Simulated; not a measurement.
Q: Te2Pt in space group P-3m1 (No. 164; Te on 2d, Pt on 1a) is relaxed with r²SCAN+D4 (plane waves, PAW). What lattice parameters of the conventional cell result?

A: a = 4.043 Å, c = 5.320 Å.

Q: Give the free coordinates with the occupied sites.

A: In one choice of origin and axes:

| atom | site | symmetry | x | y | z |
|---|---|---|---|---|---|
| Te | 2d | 3m. | 0.3333 | 0.6667 | 0.2559 |
| Pt | 1a | -3m. | 0.0000 | 0.0000 | 0.0000 |

Q: Is it a metal or does it have a gap at this level?

A: No gap at this level.

Measured, for comparison: a (Å) 4.026 [temperature not stated; as given in arXiv:2312.15371] against 4.043; c (Å) 5.221 [temperature not stated; as given in arXiv:2312.15371] against 5.320. The calculation is for a static lattice.

The r²SCAN+D4 relaxation kept the symmetry of its start; of distortions, only those at the zone centre were tested. The run is not spin-polarised. Spin–orbit coupling is left out wherever it is not named.

Potentials: the later of the program's two PAW sets.
